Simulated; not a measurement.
### Question
Ta (bcc (W type), Im-3m) is relaxed with the unnamed program at the PBE+D3(BJ) level (PAW). What lattice parameters of the conventional cell result?

### Answer
a = 3.286 Å.

Measured, for comparison: a (Å) 3.299 [static lattice; 0 K; as given in Daniel Mejia-Rodriguez, S. B. Trickey, Physical review. B. (2018), arXiv:1807.09216] against 3.286. The calculation is for a static lattice.

Symmetry was held in the PBE+D3(BJ) relaxation. No spin polarisation was allowed. The pairwise dispersion correction was not fitted to metals. Scalar-relativistic: spin–orbit coupling is off unless named, which matters more the heavier the elements.

Potentials: the later of the program's two PAW sets.
